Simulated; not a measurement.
# BSiH (singlet): one geometry, many settings at distance Si1–B2 = 3.682 Å

What do other methods and options give for BSiH (singlet) at this geometry, and how long do they take?

Computed with an electronic-structure code, Gaussian basis. Level: the settings change from run to run.

24 further runs of the same task are left out: 3 for a known fault of the program, 15 that didn't finish, 6 set aside as unsound or not needed.

## (1) The geometry

The geometry derives from a PBE0/def2-TZVP stationary point (not a proven minimum). One bond is set to the value named and the two fragments are kept rigid.

3 atoms, charge 0, spin multiplicity 1.

Atoms are counted from 1 here; the program's logs count them from 0.

Bond lengths: Si1–H3 1.516 Å.

## (2) CASSCF(2,3)/6-31G

Input file in.yaml:

```yaml
crystal:
  periodic: [false, false, false]
  atoms:
    - {symbol: Si, position_ang: [0.000000, 0.000000, 0.722045]}
    - {symbol: B, position_ang: [0.000000, 0.000000, -2.959955]}
    - {symbol: H, position_ang: [0.000000, 0.000000, 2.237910]}
basis:
  gaussian: {orbitals: 6-31G, fitting: {mean_field: def2-universal-jkfit}}
correlation: {active_space: {window: {electrons: 2, orbitals: 3}}}
scf: {lower_state_search: light}
output: {forces: true}
```

On the command line:

```console
dft run in.yaml --threads 1 --pin off --events-out ev --progress --plain --max-ram 2393MiB
```

Log:

```text
Functional definition: HF
  name "HF"
  cite "Fock, Z. Phys. 61, 126 (1930) doi:10.1007/BF01340294"
  parent pbe
  exchange = exact_x
  correlation = 0
221 factors; integrals over basis functions are off by at most 8.8e-2 eV
mean field evaluation 1: about -8536.7900 eV, gradient 1.2e1 eV
mean field evaluation 2: about -8530.2541 eV, gradient 3.6e1 eV
mean field evaluation 4: about -8539.0891 eV, gradient 2.1e0 eV
mean field evaluation 8: about -8539.1279 eV, gradient 1.7e-5 eV
mean field evaluation 16: about -8539.1279 eV, gradient 1.3e-5 eV
mean field evaluation 32: about -8538.1298 eV, gradient 4.2e-2 eV
mean field evaluation 64: about -8538.9733 eV, gradient 3.0e0 eV
mean field evaluation 96: about -8538.1298 eV, gradient 4.2e-2 eV
mean field -8539.12793545 eV, -313.8071635991 hartree, gradient 1.1e-6 eV, S^2 0.000000; 12 other end points of the search recorded, 0 dependent functions left out
reference -8539.12793545 eV, -313.8071635991 hartree; 10, 10 occupied and 14, 14 virtual orbitals, 221 factors
state -8541.95867436 eV, -313.9111913353 hartree
the calculation of the forces begins
Total energy: -8541.95867436 eV, -313.9111913353 hartree
Atom 0 at     0.000000     0.000000     0.722045 Å, force     0.000000    -0.000000    -0.498872 eV/Å
Atom 1 at     0.000000     0.000000    -2.959955 Å, force    -0.000000     0.000000    -0.024099 eV/Å
Atom 2 at     0.000000     0.000000     2.237910 Å, force    -0.000000     0.000000     0.522971 eV/Å
Dipole moment:    -0.000000     0.000000     0.171904 e Å
```

Run time: 1.4 s. Hardware: 1 thread of Arm Neoverse V1, shared host.

From the report: 9 determinants; active occupations 1.00, 1.00, 0.00.

## (3) CASSCF(6,7)/def2-mTZVP

Input file in.yaml:

```yaml
crystal:
  periodic: [false, false, false]
  atoms:
    - {symbol: Si, position_ang: [0.000000, 0.000000, 0.722045]}
    - {symbol: B, position_ang: [0.000000, 0.000000, -2.959955]}
    - {symbol: H, position_ang: [0.000000, 0.000000, 2.237910]}
basis:
  gaussian: {orbitals: def2-mTZVP}
correlation: {active_space: {window: {electrons: 6, orbitals: 7}}}
scf: {lower_state_search: off}
output: {forces: true}
```

The command is unchanged.

Log:

```text
Functional definition: HF
  name "HF"
  cite "Fock, Z. Phys. 61, 126 (1930) doi:10.1007/BF01340294"
  parent pbe
  exchange = exact_x
  correlation = 0
these checks for a lower state are left out or cut short: stability, starts, cluster_reference, orbital_swaps, neighbouring_geometries, increment
391 factors; integrals over basis functions are off by at most 7.9e-4 eV
mean field evaluation 1: about -8537.9450 eV, gradient 1.2e1 eV
mean field evaluation 2: about -8537.9454 eV, gradient 1.2e1 eV
mean field evaluation 4: about -8540.1817 eV, gradient 5.0e0 eV
mean field evaluation 8: about -8540.3697 eV, gradient 6.0e-2 eV
mean field -8540.36916888 eV, -313.8527780862 hartree, gradient 2.5e-6 eV, S^2 0.000000; 0 other end points of the search recorded, 0 dependent functions left out
reference -8540.36916888 eV, -313.8527780862 hartree; 10, 10 occupied and 34, 34 virtual orbitals, 391 factors
state -8544.44831566 eV, -314.0026839652 hartree
the calculation of the forces begins
Total energy: -8544.44831566 eV, -314.0026839652 hartree
Atom 0 at     0.000000     0.000000     0.722045 Å, force    -0.000000     0.000000     0.101919 eV/Å
Atom 1 at     0.000000     0.000000    -2.959955 Å, force     0.000000    -0.000000     0.012967 eV/Å
Atom 2 at     0.000000     0.000000     2.237910 Å, force     0.000000     0.000000    -0.114886 eV/Å
Dipole moment:     0.000000    -0.000000     0.072416 e Å
Checks for a lower state left out: stability, starts, cluster_reference, orbital_swaps, neighbouring_geometries, increment
```

It took 0.51 s on 1 thread of Arm Neoverse V1, shared host.

From the report: 1,225 determinants; active occupations 1.94, 1.89, 1.17, 0.83, 0.06, 0.06, 0.05.

## (4) CASSCF(2,3)/6-31G

Input file in.yaml:

```yaml
crystal:
  periodic: [false, false, false]
  atoms:
    - {symbol: Si, position_ang: [0.000000, 0.000000, 0.722045]}
    - {symbol: B, position_ang: [0.000000, 0.000000, -2.959955]}
    - {symbol: H, position_ang: [0.000000, 0.000000, 2.237910]}
basis:
  gaussian: {orbitals: 6-31G}
correlation: {active_space: {window: {electrons: 2, orbitals: 3}}}
```

Same command.

Log:

```text
Functional definition: HF
  name "HF"
  cite "Fock, Z. Phys. 61, 126 (1930) doi:10.1007/BF01340294"
  parent pbe
  exchange = exact_x
  correlation = 0
298 factors; integrals over basis functions are off by at most 2.0e-4 eV
mean field evaluation 1: about -8536.7897 eV, gradient 1.2e1 eV
mean field evaluation 2: about -8536.7904 eV, gradient 1.2e1 eV
mean field evaluation 4: about -8539.0411 eV, gradient 2.8e0 eV
mean field evaluation 8: about -8539.1282 eV, gradient 3.5e-2 eV
mean field evaluation 16: about -8538.3039 eV, gradient 7.3e0 eV
mean field evaluation 32: about -8531.1511 eV, gradient 1.1e0 eV
mean field evaluation 64: about -8539.1215 eV, gradient 3.0e-1 eV
mean field evaluation 96: about -8539.0460 eV, gradient 8.6e-1 eV
mean field evaluation 128: about -8530.2657 eV, gradient 3.6e1 eV
mean field -8539.12787146 eV, -313.8071612476 hartree, gradient 9.0e-7 eV, S^2 0.000000; 12 other end points of the search recorded, 0 dependent functions left out
reference -8539.12787146 eV, -313.8071612476 hartree; 10, 10 occupied and 14, 14 virtual orbitals, 298 factors
state -8541.95866072 eV, -313.9111908339 hartree
Total energy: -8541.95866072 eV, -313.9111908339 hartree
```

Wall time 1.6 s (1 thread of Arm Neoverse V1, shared host).

From the report: 9 determinants; active occupations 1.00, 1.00, 0.00.

## (5) MRCISD+Q(4,4)/6-31G

in.yaml, as its differences from that of step 4:

```diff
@@ -8,2 +8,3 @@
   gaussian: {orbitals: 6-31G}
-correlation: {active_space: {window: {electrons: 2, orbitals: 3}}}
+correlation: {method: fic_mrcisd_q, electrons: valence, active_space: {window: {electrons: 4, orbitals: 4}, states: [{multiplicity: 1, weights: [1, 1, 0.5, 1]}]}}
+scf: {lower_state_search: light}
```

Launched as before.

Log:

```text
Functional definition: HF
  name "HF"
  cite "Fock, Z. Phys. 61, 126 (1930) doi:10.1007/BF01340294"
  parent pbe
  exchange = exact_x
  correlation = 0
492 factors; integrals over basis functions are off by at most 1.5e-7 eV
mean field evaluation 1: about -8536.7897 eV, gradient 1.2e1 eV
mean field evaluation 2: about -8536.7905 eV, gradient 1.2e1 eV
mean field evaluation 4: about -8539.0411 eV, gradient 2.8e0 eV
mean field evaluation 8: about -8539.1283 eV, gradient 3.5e-2 eV
mean field evaluation 16: about -8538.3039 eV, gradient 7.3e0 eV
mean field evaluation 32: about -8531.1511 eV, gradient 1.1e0 eV
mean field evaluation 64: about -8539.1215 eV, gradient 3.0e-1 eV
mean field evaluation 96: about -8539.0460 eV, gradient 8.6e-1 eV
mean field evaluation 128: about -8530.2660 eV, gradient 3.6e1 eV
mean field -8539.12787004 eV, -313.8071611951 hartree, gradient 9.2e-7 eV, S^2 0.000000; 12 other end points of the search recorded, 0 dependent functions left out; unrestricted orbitals would lower it
reference -8539.12787004 eV, -313.8071611951 hartree; 10, 10 occupied and 14, 14 virtual orbitals, 492 factors
state -8541.92228012 eV, -313.9098538716 hartree
state -8541.92228012 eV, -313.9098538716 hartree
state -8539.42177953 eV, -313.8179621698 hartree
state -8539.42177953 eV, -313.8179621698 hartree
contracted CI cycle   1: correlation 0.00000000 eV, 0.0000000000 hartree, residual 8.05e0 eV
contracted CI cycle   2: correlation -2.03751673 eV, -0.0748773586 hartree, residual 1.72e0 eV
contracted CI cycle   3: correlation -2.14582869 eV, -0.0788577497 hartree, residual 4.73e-1 eV
contracted CI cycle   4: correlation -2.15285039 eV, -0.0791157925 hartree, residual 1.22e-1 eV
contracted CI cycle   5: correlation -2.15325717 eV, -0.0791307414 hartree, residual 3.62e-2 eV
contracted CI cycle   6: correlation -2.15329640 eV, -0.0791321831 hartree, residual 1.18e-2 eV
contracted CI cycle   7: correlation -2.15330095 eV, -0.0791323502 hartree, residual 5.13e-3 eV
contracted CI cycle   8: correlation -2.15330173 eV, -0.0791323792 hartree, residual 1.98e-3 eV
contracted CI cycle   9: correlation -2.15330187 eV, -0.0791323841 hartree, residual 8.31e-4 eV
contracted CI cycle   1: correlation 0.00000000 eV, 0.0000000000 hartree, residual 8.05e0 eV
contracted CI cycle   2: correlation -2.03751673 eV, -0.0748773586 hartree, residual 1.72e0 eV
contracted CI cycle   3: correlation -2.14582869 eV, -0.0788577497 hartree, residual 4.73e-1 eV
contracted CI cycle   4: correlation -2.15285039 eV, -0.0791157925 hartree, residual 1.22e-1 eV
contracted CI cycle   5: correlation -2.15325717 eV, -0.0791307414 hartree, residual 3.62e-2 eV
contracted CI cycle   6: correlation -2.15329640 eV, -0.0791321831 hartree, residual 1.18e-2 eV
contracted CI cycle   7: correlation -2.15330095 eV, -0.0791323502 hartree, residual 5.13e-3 eV
contracted CI cycle   8: correlation -2.15330173 eV, -0.0791323792 hartree, residual 1.98e-3 eV
contracted CI cycle   9: correlation -2.15330187 eV, -0.0791323841 hartree, residual 8.31e-4 eV
state -8541.92228012 eV, -313.9098538716 hartree; corrected -8544.27270918 eV, -313.9962305464 hartree
state -8541.92228012 eV, -313.9098538716 hartree; corrected -8544.27270918 eV, -313.9962305464 hartree
contracted CI cycle   1: correlation 0.00000000 eV, 0.0000000000 hartree, residual 7.97e0 eV
contracted CI cycle   2: correlation -2.14834256 eV, -0.0789501328 hartree, residual 1.96e0 eV
contracted CI cycle   3: correlation -2.31553548 eV, -0.0850943595 hartree, residual 6.81e-1 eV
contracted CI cycle   4: correlation -2.37434996 eV, -0.0872557517 hartree, residual 1.03e0 eV
contracted CI cycle   5: correlation -2.02972519 eV, -0.0745910249 hartree, residual 2.33e0 eV
contracted CI cycle   6: correlation -2.15609386 eV, -0.0792349878 hartree, residual 5.21e-1 eV
contracted CI cycle   7: correlation -2.16490853 eV, -0.0795589210 hartree, residual 1.92e-1 eV
contracted CI cycle   8: correlation -2.16628330 eV, -0.0796094429 hartree, residual 8.51e-2 eV
contracted CI cycle   9: correlation -2.16664168 eV, -0.0796226132 hartree, residual 6.24e-2 eV
contracted CI cycle  10: correlation -2.16717699 eV, -0.0796422854 hartree, residual 1.27e-1 eV
contracted CI cycle  11: correlation -2.16548427 eV, -0.0795800791 hartree, residual 1.73e-1 eV
contracted CI cycle  12: correlation -2.16607804 eV, -0.0796018997 hartree, residual 3.69e-2 eV
contracted CI cycle  13: correlation -2.16611955 eV, -0.0796034253 hartree, residual 1.25e-2 eV
contracted CI cycle  14: correlation -2.16612532 eV, -0.0796036374 hartree, residual 5.59e-3 eV
contracted CI cycle  15: correlation -2.16612681 eV, -0.0796036920 hartree, residual 3.38e-3 eV
contracted CI cycle  16: correlation -2.16612782 eV, -0.0796037292 hartree, residual 4.55e-3 eV
contracted CI cycle  17: correlation -2.16612285 eV, -0.0796035466 hartree, residual 1.38e-2 eV
contracted CI cycle  18: correlation -2.16612550 eV, -0.0796036440 hartree, residual 2.17e-3 eV
contracted CI cycle  19: correlation -2.16612563 eV, -0.0796036487 hartree, residual 7.55e-4 eV
contracted CI cycle  20: correlation -2.16612565 eV, -0.0796036493 hartree, residual 3.28e-4 eV
contracted CI cycle  21: correlation -2.16612565 eV, -0.0796036495 hartree, residual 1.84e-4 eV
contracted CI cycle  22: correlation -2.16612566 eV, -0.0796036496 hartree, residual 2.02e-4 eV
contracted CI cycle  23: correlation -2.16612569 eV, -0.0796036510 hartree, residual 2.77e-3 eV
contracted CI cycle  24: correlation -2.16612565 eV, -0.0796036494 hartree, residual 1.89e-4 eV
contracted CI cycle  25: correlation -2.16612565 eV, -0.0796036494 hartree, residual 6.23e-5 eV
contracted CI cycle  26: correlation -2.16612565 eV, -0.0796036494 hartree, residual 2.27e-5 eV
contracted CI cycle  27: correlation -2.16612565 eV, -0.0796036494 hartree, residual 9.85e-6 eV
contracted CI cycle   1: correlation 0.00000000 eV, 0.0000000000 hartree, residual 7.97e0 eV
contracted CI cycle   2: correlation -2.14834256 eV, -0.0789501328 hartree, residual 1.96e0 eV
contracted CI cycle   3: correlation -2.31553548 eV, -0.0850943595 hartree, residual 6.81e-1 eV
contracted CI cycle   4: correlation -2.37434996 eV, -0.0872557517 hartree, residual 1.03e0 eV
contracted CI cycle   5: correlation -2.02972519 eV, -0.0745910249 hartree, residual 2.33e0 eV
contracted CI cycle   6: correlation -2.15609386 eV, -0.0792349878 hartree, residual 5.21e-1 eV
contracted CI cycle   7: correlation -2.16490853 eV, -0.0795589210 hartree, residual 1.92e-1 eV
contracted CI cycle   8: correlation -2.16628330 eV, -0.0796094429 hartree, residual 8.51e-2 eV
contracted CI cycle   9: correlation -2.16664168 eV, -0.0796226132 hartree, residual 6.24e-2 eV
contracted CI cycle  10: correlation -2.16717699 eV, -0.0796422854 hartree, residual 1.27e-1 eV
contracted CI cycle  11: correlation -2.16548427 eV, -0.0795800791 hartree, residual 1.73e-1 eV
contracted CI cycle  12: correlation -2.16607804 eV, -0.0796018997 hartree, residual 3.69e-2 eV
contracted CI cycle  13: correlation -2.16611955 eV, -0.0796034253 hartree, residual 1.25e-2 eV
contracted CI cycle  14: correlation -2.16612532 eV, -0.0796036374 hartree, residual 5.59e-3 eV
contracted CI cycle  15: correlation -2.16612681 eV, -0.0796036920 hartree, residual 3.38e-3 eV
contracted CI cycle  16: correlation -2.16612782 eV, -0.0796037292 hartree, residual 4.55e-3 eV
contracted CI cycle  17: correlation -2.16612285 eV, -0.0796035466 hartree, residual 1.38e-2 eV
contracted CI cycle  18: correlation -2.16612550 eV, -0.0796036440 hartree, residual 2.17e-3 eV
contracted CI cycle  19: correlation -2.16612563 eV, -0.0796036487 hartree, residual 7.55e-4 eV
contracted CI cycle  20: correlation -2.16612565 eV, -0.0796036493 hartree, residual 3.28e-4 eV
contracted CI cycle  21: correlation -2.16612565 eV, -0.0796036495 hartree, residual 1.84e-4 eV
contracted CI cycle  22: correlation -2.16612566 eV, -0.0796036496 hartree, residual 2.02e-4 eV
contracted CI cycle  23: correlation -2.16612569 eV, -0.0796036510 hartree, residual 2.77e-3 eV
contracted CI cycle  24: correlation -2.16612565 eV, -0.0796036494 hartree, residual 1.89e-4 eV
contracted CI cycle  25: correlation -2.16612565 eV, -0.0796036494 hartree, residual 6.23e-5 eV
contracted CI cycle  26: correlation -2.16612565 eV, -0.0796036494 hartree, residual 2.27e-5 eV
contracted CI cycle  27: correlation -2.16612565 eV, -0.0796036494 hartree, residual 9.85e-6 eV
state -8539.42177953 eV, -313.8179621698 hartree; corrected -8542.18253676 eV, -313.9194181265 hartree
state -8539.42177953 eV, -313.8179621698 hartree; corrected -8542.18253676 eV, -313.9194181265 hartree
an earlier search ended where averaged states of different weights were degenerate, so these states were given the mean of their weights and the orbitals were optimised with it
Total energy: -8543.37692100 eV, -313.9633109378 hartree
```

Wall time 1.6 s (1 thread of Arm Neoverse V1, shared host).

From the report: 8 determinants; active occupations (of the averaged states) 1.72, 0.83, 0.73, 0.73.

## (6) CASCI(4,6)/6-31G

Input file in.yaml:

```yaml
crystal:
  periodic: [false, false, false]
  atoms:
    - {symbol: Si, position_ang: [0.000000, 0.000000, 0.722045]}
    - {symbol: B, position_ang: [0.000000, 0.000000, -2.959955]}
    - {symbol: H, position_ang: [0.000000, 0.000000, 2.237910]}
basis:
  gaussian: {orbitals: 6-31G}
correlation: {active_space: {window: {electrons: 4, orbitals: 6}, fixed_orbitals: true}}
```

Launched as before.

Log:

```text
Functional definition: HF
  name "HF"
  cite "Fock, Z. Phys. 61, 126 (1930) doi:10.1007/BF01340294"
  parent pbe
  exchange = exact_x
  correlation = 0
298 factors; integrals over basis functions are off by at most 2.0e-4 eV
mean field evaluation 1: about -8536.7897 eV, gradient 1.2e1 eV
mean field evaluation 2: about -8536.7904 eV, gradient 1.2e1 eV
mean field evaluation 4: about -8539.0411 eV, gradient 2.8e0 eV
mean field evaluation 8: about -8539.1282 eV, gradient 3.5e-2 eV
mean field evaluation 16: about -8538.3039 eV, gradient 7.3e0 eV
mean field evaluation 32: about -8531.1511 eV, gradient 1.1e0 eV
mean field evaluation 64: about -8539.1215 eV, gradient 3.0e-1 eV
mean field evaluation 96: about -8539.0460 eV, gradient 8.6e-1 eV
mean field evaluation 128: about -8530.2657 eV, gradient 3.6e1 eV
mean field -8539.12787146 eV, -313.8071612476 hartree, gradient 9.0e-7 eV, S^2 0.000000; 12 other end points of the search recorded, 0 dependent functions left out
reference -8539.12787146 eV, -313.8071612476 hartree; 10, 10 occupied and 14, 14 virtual orbitals, 298 factors
state -8541.78458636 eV, -313.9047937193 hartree
Total energy: -8541.78458636 eV, -313.9047937193 hartree
```

It took 0.3 s on 1 thread of Arm Neoverse V1, shared host.

From the report: 57 determinants; active occupations 1.98, 1.19, 0.81, 0.02, 0.00, 0.00.

(Continued in part 2 of 2.)
